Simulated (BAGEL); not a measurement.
# NO2 (nitrogen dioxide): UHF/6-31G(d) (density fitting with cc-pvqz-jkfit, spherical functions)

What is the vertical doublet–quartet gap of NO2 (nitrogen dioxide) at UHF/6-31G* (density fitting with cc-pvqz-jkfit, spherical functions)? 

The results are computed with BAGEL 1.2.2.

3 further runs of the same task are left out: 2 that didn't finish, 1 set aside as unsound or not needed.

**Measured values to compare with.**

From NIST CCCBDB, for the gas: dipole moment 0.32 D.

How close the calculation comes is told below.

## 1. The system as given

NO2 has 3 atoms, charge 0, and is taken as a doublet. SMILES: `[O]N=O`. The shape is that of a PBE0-D4/def2-TZVP optimisation.

Bond lengths: O1–N2 1.183 Å, N2–O3 1.183 Å. Angles: O1–N2–O3 134.8°.

## 2. The energy at UHF/6-31G(d) (density fitting with cc-pvqz-jkfit, spherical functions)

input.json

```json
{ "bagel": [

{
  "title": "molecule",
  "basis": "6-31gs.json",
  "df_basis": "cc-pvqz-jkfit",
  "angstrom": "true",
  "geometry": [
    { "atom": "O", "xyz": [       0.209760,      -1.082190,       0.000620 ] },
    { "atom": "N", "xyz": [      -0.265470,      -0.009110,      -0.145890 ] },
    { "atom": "O", "xyz": [       0.055690,       1.091300,       0.145270 ] }
  ]
},

{
  "title": "uhf",
  "nopen": 1
},

{
  "title": "print",
  "file": "orbitals.molden",
  "orbitals": "true"
}

]}
```

The basis set 6-31G* is read from a file made from the Basis Set Exchange's data (not shown).

On the command line:

```sh
$ BAGEL_NUM_THREADS=1 BAGEL input.json > input.out
```

The program printed:

```text
* using 1 threads per process

  ===============================================================
  ===============================================================

  *** Geometry ***

  { "atom" : "O", "xyz" : [      0.396389,     -2.045043,      0.001172 ] },
  { "atom" : "N", "xyz" : [     -0.501666,     -0.017215,     -0.275692 ] },
  { "atom" : "O", "xyz" : [      0.105239,      2.062258,      0.274521 ] },

  Number of auxiliary basis functions:      318

  Since a DF basis is specified, we compute 2- and 3-index integrals:
    o Being stored without compression. Storage requirement is 0.004 GB

  Number of basis functions:       42
  Number of electrons      :       23

    * METHOD: MOLECULE                             0.07

  *** Open-shell HF ***

  === Nuclear Repulsion ===
    65.6205621695

      * DIIS with orbital gradients will be used.

  === UHF iteration (6-31gs.json) ===
      0       -203.91434352          0.06099268           0.02
      1       -203.96673227          0.04890082           0.02
      2       -203.98966888          0.03988126           0.02
      3       -204.02818511          0.00129465           0.02
      4       -204.02854341          0.00030356           0.02
      5       -204.02858476          0.00010844           0.02
      6       -204.02859349          0.00003973           0.02
      7       -204.02859576          0.00002556           0.02
      8       -204.02859696          0.00001708           0.02
      9       -204.02859755          0.00000767           0.02
     10       -204.02859765          0.00000325           0.02
     11       -204.02859767          0.00000095           0.02
     12       -204.02859767          0.00000048           0.02
     13       -204.02859767          0.00000026           0.02
     14       -204.02859767          0.00000013           0.02
     15       -204.02859767          0.00000010           0.02
     16       -204.02859767          0.00000008           0.02
     17       -204.02859767          0.00000006           0.02
     18       -204.02859767          0.00000003           0.02
     19       -204.02859767          0.00000001           0.02
     20       -204.02859767          0.00000001           0.02
    * SCF iteration converged.

    * S^2 (UHF) is 0.7678

    * Permanent dipole moment:
           (    0.245509,     0.008436,     0.134925) a.u.

    * METHOD: UHF                                  0.37

    * METHOD: PRINT                                0.00

  ===============================================================
```

It took 0.56 s on 1 thread of Arm Neoverse V1, shared host.

## 3. The quartet

calc.json

```json
{ "bagel": [

{
  "title": "molecule",
  "basis": "6-31gs.json",
  "df_basis": "cc-pvqz-jkfit",
  "angstrom": true,
  "geometry": [
    { "atom": "O", "xyz": [    0.209760,   -1.082190,    0.000620 ] },
    { "atom": "N", "xyz": [   -0.265470,   -0.009110,   -0.145890 ] },
    { "atom": "O", "xyz": [    0.055690,    1.091300,    0.145270 ] }
  ]
},
{ "title": "uhf", "nopen": 3 },
{ "title": "print", "file": "orbitals.molden", "orbitals": true }

]}
```

The basis set 6-31G* is read from a file made from the Basis Set Exchange's data (not shown).

On the command line:

```sh
$ BAGEL_NUM_THREADS=1 BAGEL calc.json > calc.out
```

The program printed:

```text
* using 1 threads per process

  ===============================================================
  ===============================================================

  *** Geometry ***

  { "atom" : "O", "xyz" : [      0.396389,     -2.045043,      0.001172 ] },
  { "atom" : "N", "xyz" : [     -0.501666,     -0.017215,     -0.275692 ] },
  { "atom" : "O", "xyz" : [      0.105239,      2.062258,      0.274521 ] },

  Number of auxiliary basis functions:      318

  Since a DF basis is specified, we compute 2- and 3-index integrals:
    o Being stored without compression. Storage requirement is 0.004 GB

  Number of basis functions:       42
  Number of electrons      :       23

    * METHOD: MOLECULE                             0.06

  *** Open-shell HF ***

  === Nuclear Repulsion ===
    65.6205621695

      * DIIS with orbital gradients will be used.

  === UHF iteration (6-31gs.json) ===
      0       -203.84580568          0.03035789           0.02
      1       -203.91150389          0.01632792           0.02
      2       -203.92565026          0.00922085           0.02
      3       -203.93004669          0.00300404           0.02
      4       -203.93227681          0.00128175           0.02
      5       -203.93274080          0.00058568           0.02
      6       -203.93283810          0.00019919           0.02
      7       -203.93284773          0.00010694           0.02
      8       -203.93285174          0.00003925           0.02
      9       -203.93285225          0.00001825           0.02
     10       -203.93285233          0.00000887           0.02
     11       -203.93285235          0.00000253           0.02
     12       -203.93285235          0.00000093           0.02
     13       -203.93285235          0.00000028           0.02
     14       -203.93285235          0.00000015           0.02
     15       -203.93285235          0.00000007           0.02
     16       -203.93285235          0.00000004           0.02
     17       -203.93285235          0.00000001           0.02
     18       -203.93285235          0.00000000           0.02
    * SCF iteration converged.

    * S^2 (UHF) is 3.7878

    * Permanent dipole moment:
           (   -0.027995,    -0.000966,    -0.015386) a.u.

    * METHOD: UHF                                  0.35

    * METHOD: PRINT                                0.00

  ===============================================================
```

Wall time 0.54 s (1 thread of Arm Neoverse V1, shared host).

## 4. Outcome

At UHF/6-31G* (density fitting with cc-pvqz-jkfit, spherical functions):

| quantity | value |
| --- | --- |
| doublet: total energy | -204.02860 Eh |
| doublet: dipole moment | 0.71 D |
| doublet: ⟨S²⟩ | 0.768 |
| quartet: total energy | -203.93285 Eh |
| quartet: dipole moment | 0.08 D |
| quartet: ⟨S²⟩ | 3.788 |
| vertical energy of the quartet above the doublet | 2.605 eV |

At this shape the quartet lies 2.61 eV (251 kJ/mol) above the doublet. The measured dipole moment is 0.32 D (NIST CCCBDB); the computed value is 0.39 D (123 %) too high.
